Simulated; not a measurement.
With LDA in a plane-wave PAW code, C in the diamond structure (Fd-3m) relaxes to a = 3.531 Å. C has 4 nearest neighbours from 1.53 Å (tetrahedral).

The Kohn–Sham gap is 4.17 eV (indirect). The valence maximum lies at Γ and the conduction minimum on the Γ–X line, 73 % of the way from Γ (6 equivalent valleys).

Measured, for comparison: gap (eV) 5.48 [0 K or low temperature; as given in arXiv:1206.3780] against 4.17; a (Å) 3.553 [static lattice; 0 K; as given in Daniel Mejia-Rodriguez, S. B. Trickey, Physical review. B. (2018), arXiv:1807.09216] against 3.531. The calculation is for a static lattice.

The cell was relaxed with LDA under the symmetry of its start.

Potentials: the earlier of the program's two PAW sets. The files were generated under PBE; for other functionals the program regenerates the frozen cores, and for LDA and PBEsol the local potential too.
